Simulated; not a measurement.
With PBE in a plane-wave PAW code, CuCl in the zinc blende structure (F-43m) relaxes to a = 5.424 Å. Cu has 4 nearest neighbours from 2.35 Å (tetrahedral); Cl has 4 nearest neighbours from 2.35 Å (tetrahedral). Its formation energy from the elements is -0.38 eV/atom, with no fitted shifts.

The Kohn–Sham gap is 0.53 eV (direct). The valence maximum lies at Γ and the conduction minimum at Γ. The screened hybrid HSE06 puts the gap at 2.36 eV. The electron mass is 0.22 mₑ (isotropic).

The bulk modulus is 48.7 GPa. The relaxed-ion elastic constants in GPa are C11 = 57.0, C12 = 44.5, C44 = 15.9. The elastic constants imply a Debye temperature near 202 K. Perturbation theory gives ε∞ = 5.27. Letting the ions move raises it to ε0 = 9.35. Born charges are Cu +1.14, Cl -1.14 e. The phonon dispersion is stable (no imaginary branch). Without the LO–TO term the highest mode at Γ lies at 131 cm⁻¹. Bader charges are Cu +0.60, Cl -0.60 e.

Measured, for comparison: gap (eV) 3.39 [0 K or low temperature; 2 K; as given in arXiv:1206.3780] against 0.53; HSE06 2.36; a (Å) 5.409 [0 K or low temperature; extrapolated to low temperature; as given in arXiv:1206.3780] against 5.424; B₀ (GPa) 38.1 [temperature not stated; as given in Abhijith M. Gopakumar, M. K. Gupta, R. Mittal et al., Physical Chemistry Chemical Physics (2017), arXiv:1612.07068] against 48.7. The calculation is for a static lattice.

The PBE relaxation kept the symmetry of its start. No spin polarisation was allowed. The references are the lowest solids computed at this level, not always the standard phases (solids in place of the gases).

Potentials: the later of the program's two PAW sets.
